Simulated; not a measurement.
A calculation on litharge PbO returned lattice constant a 3.944 Å, lattice parameter c 4.894 Å, equilibrium volume per atom 19.02 Å³/atom, formation enthalpy -1.288 eV/atom.

For reference: lattice constant a 3.975 Å (measured, room temperature, no zero-point or thermal correction, our sources range from 3.964 to 3.975; as tabulated in Canepa et al. (2012), arXiv:1204.2842); lattice parameter c 5.023 Å (measured, room temperature, no zero-point or thermal correction, our sources range from 4.995 to 5.023; as tabulated in Canepa et al. (2012), arXiv:1204.2842); formation enthalpy -1.137 eV/atom (measured, 298 K, not corrected to a static lattice; as tabulated in Friedrich et al. (2018), arXiv:1811.08952).

Problem. Which level of theory produced these numbers?
A) HSE06
B) LDA
C) PBE-D3(BJ)
D) PBE

Solution. B, LDA

The others give: PBE-D3(BJ) 4.034 Å, 4.994 Å, 20.32 Å³/atom, -1.114 eV/atom; PBE 4.056 Å, 5.616 Å, 23.10 Å³/atom, -1.094 eV/atom; HSE06 3.980 Å, 5.610 Å, 22.22 Å³/atom, -1.052 eV/atom.

Unless a cell is named, each level is at its own relaxed cell (HSE06 22.22, LDA 19.03, PBE 23.10, PBE-D3(BJ) 20.32 Å³/atom).

Caveats: LDA has no dispersion term either, though it tends to give short spacings of layers, chains or molecules (LDA); a distance lies near a switch of the dispersion term, which can move the cell (PBE-D3(BJ)); the formation enthalpy is taken against Pb metal, where exact exchange is sensitive to the k mesh (HSE06); for a layered or molecular solid the relaxed cell lies over 5 % above the published volume, where the minimum can be shallow (PBE, HSE06); the cell comes from a level without a dispersion term, which matters for the spacing of layers, chains or molecules (PBE, HSE06). The program's density-functional and Hartree–Fock values are scalar-relativistic unless marked +SOC, with PAW data made under PBE.
